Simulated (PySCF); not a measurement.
**C2H6S (dimethyl sulfide): B3LYP/6-31G(d) (spherical functions)**

Aim: the vertical singlet–triplet gap of C2H6S (dimethyl sulfide) at B3LYP/6-31G* (spherical functions), from 2 runs. Input form: a Python script.

The calculation is run with PySCF 2.14.0.

4 further runs of the same task are left out: 4 set aside as unsound or not needed.

**The experiment to reproduce.**

NIST CCCBDB quotes, for the gas: dipole moment 1.5 D.

How close the calculation comes is told below.

### Step 1. The system as given

C2H6S: 9 atoms, total charge 0, spin state singlet. As SMILES, `CSC`. The shape is that of a PBE0-D4/def2-TZVP optimisation.

Bond lengths: C1–S2 1.795 Å, S2–C3 1.795 Å, C1–H4 1.092 Å, C1–H5 1.090 Å, C1–H6 1.092 Å, C3–H7 1.092 Å, C3–H8 1.090 Å, C3–H9 1.092 Å. Some angles: C1–S2–C3 99.4°, S2–C1–H4 111.2°, S2–C1–H5 107.2°, S2–C1–H6 111.2°, S2–C3–H7 111.2°, S2–C3–H8 107.2°, S2–C3–H9 111.2°, H4–C1–H5 108.7°, H4–C1–H6 109.7°, H5–C1–H6 108.7°.

### Step 2. The energy at B3LYP/6-31G(d) (spherical functions)

Input file calc.py:

```python
from pyscf import gto, dft

molecule = gto.M(
    atom=[
    ('C', (-0.474900, 1.046900, -0.732500)),
    ('S', (0.826500, -0.185400, -0.836000)),
    ('C', (0.522600, -1.063400, 0.700100)),
    ('H', (-1.461300, 0.579200, -0.706700)),
    ('H', (-0.404700, 1.666000, -1.627400)),
    ('H', (-0.347400, 1.684100, 0.145100)),
    ('H', (-0.474300, -1.508800, 0.710500)),
    ('H', (1.262800, -1.861300, 0.767400)),
    ('H', (0.639300, -0.403800, 1.562500)),
],
    max_memory=1860,
    basis='6-31g*',
    spin=0,
    verbose=3,
)

myscf = dft.RKS(molecule, xc='b3lyp')
myscf.conv_tol = 1e-10
myscf.grids.level = 5
myscf.kernel()
if not myscf.converged:
    myscf = myscf.newton().run(myscf.mo_coeff, myscf.mo_occ)

e_final = myscf.e_tot
print(f'total energy: {e_final:.8f} hartree')
```

The run is started by

```console
OMP_NUM_THREADS=1 python calc.py
```

What it wrote:

```text
converged SCF energy = -478.008785867259
total energy: -478.00878587 hartree
```

Wall time 10 s (1 thread of Arm Neoverse V1, shared host); peak memory 0.32 GiB.

### Step 3. The triplet at the same level

Input file start.xyz:

```xyz
9

C     -0.474900     1.046900    -0.732500
S      0.826500    -0.185400    -0.836000
C      0.522600    -1.063400     0.700100
H     -1.461300     0.579200    -0.706700
H     -0.404700     1.666000    -1.627400
H     -0.347400     1.684100     0.145100
H     -0.474300    -1.508800     0.710500
H      1.262800    -1.861300     0.767400
H      0.639300    -0.403800     1.562500
```

Input file run.py:

```python
from pyscf import gto, dft

mol = gto.M(
    atom='start.xyz',
    basis='6-31g*',
    spin=2,
    verbose=3,
    max_memory=1860,
)

mf = dft.UKS(mol)
mf.xc = 'b3lyp'
mf.conv_tol = 1e-10
mf.grids.level = 5
mf.kernel()
if not mf.converged:
    mf = mf.newton().run(mf.mo_coeff, mf.mo_occ)

e_final = mf.e_tot
print(f'total energy: {e_final:.8f} hartree')
```

The run is started by

```console
OMP_NUM_THREADS=1 python run.py
```

What it wrote:

```text
WARN: HOMO -0.0248055388542676 >= LUMO -0.26180882660607

WARN: HOMO 0.00675208775230329 >= LUMO -0.14039128198465

WARN: HOMO -0.0268520963803436 >= LUMO -0.158488903750527

WARN: HOMO -0.0300964673113966 >= LUMO -0.159138335713463

WARN: HOMO -0.0286482552819831 >= LUMO -0.156074482429571

WARN: HOMO -0.0292696444699132 >= LUMO -0.156736000056625

WARN: HOMO -0.029162878775578 >= LUMO -0.156529853658347

WARN: HOMO -0.0291751683454717 >= LUMO -0.156534511627817

WARN: HOMO -0.029173236787003 >= LUMO -0.156530334379989

WARN: HOMO -0.0291735157074067 >= LUMO -0.15653120623558

WARN: HOMO -0.029173774007909 >= LUMO -0.156531397404703

converged SCF energy = -477.811530664942  <S^2> = 2.0031323  2S+1 = 3.0020875
total energy: -477.81153066 hartree
```

It took 19 s on 1 thread of Arm Neoverse V1, shared host; peak memory 0.33 GiB.

### Step 4. Results

Level: B3LYP/6-31G* (spherical functions).

```
                                        quantity          value
                           singlet: total energy  -478.00879 Eh
                          singlet: dipole moment         1.70 D
                            singlet: HOMO energy       -5.87 eV
                            singlet: LUMO energy        1.36 eV
                          singlet: HOMO–LUMO gap        7.23 eV
                           triplet: total energy  -477.81153 Eh
                          triplet: dipole moment         1.79 D
     triplet: HOMO energy (highest over α and β)       -0.79 eV
                                   triplet: ⟨S²⟩          2.003
vertical energy of the triplet above the singlet       5.368 eV
```

In words: At this shape the triplet lies 5.37 eV (518 kJ/mol) above the singlet. At B3LYP/6-31G*: The measured dipole moment is 1.50 D (NIST CCCBDB); the computed value is 0.20 D (13 %) too high.
